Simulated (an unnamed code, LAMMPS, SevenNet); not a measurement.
Rutile GeO2: properties by level of theory

Reference values: lattice constant a 4.397 Å (measured, temperature not stated, no zero-point or thermal correction; as tabulated in Saito and Ono (2011), arXiv:1008.4998); lattice parameter c 2.862 Å (measured, room temperature, no zero-point or thermal correction; as tabulated in Hiroi (2015), arXiv:1503.02262).

| level (code) | equilibrium lattice constant a (Å) | lattice parameter c (Å) |
|---|---|---|
| ionic model lewis1985b (shell model, LAMMPS) | 4.236 | 3.039 |
| SevenNet-l3i5 (SevenNet) | 4.480 | 2.908 |
| PBE-D3(BJ) (unnamed code) | 4.453 | 2.899 |
| PBE-D4 (unnamed code) | 4.448 | 2.898 |

Differences from the reference values (errors of the level alone only where the reference is corrected to a static lattice):

```json
[
 {"level": "ionic model lewis1985b", "lattice constant a (%)": "-3.66", "lattice parameter c (%)": "+6.18"},
 {"level": "SevenNet-l3i5", "lattice constant a (%)": "+1.89", "lattice parameter c (%)": "+1.61"},
 {"level": "PBE-D3(BJ)", "lattice constant a (%)": "+1.27", "lattice parameter c (%)": "+1.29"},
 {"level": "PBE-D4", "lattice constant a (%)": "+1.16", "lattice parameter c (%)": "+1.26"}
]
```

Nearest: lattice constant a, not ranked (reference at room or unstated temperature); lattice parameter c, not ranked (reference at room or unstated temperature). Empirical potentials aren't ranked on values they can be fitted to.

Empirical potentials (ionic model lewis1985b) are fitted to chosen data, which need not cover the solid at hand: agreement can be built in, and what lay outside the fit can be far off. Machine-learned potentials (SevenNet-l3i5) are trained on DFT data, which may include these solids.

The unnamed code's density-functional and Hartree–Fock values are scalar-relativistic unless marked +SOC, with PAW data made under PBE.

Differences are worked out from the printed values.

The computed numbers hold no vibrational or temperature effects.

The unnamed code is a quantum-chemistry and plane-wave program.
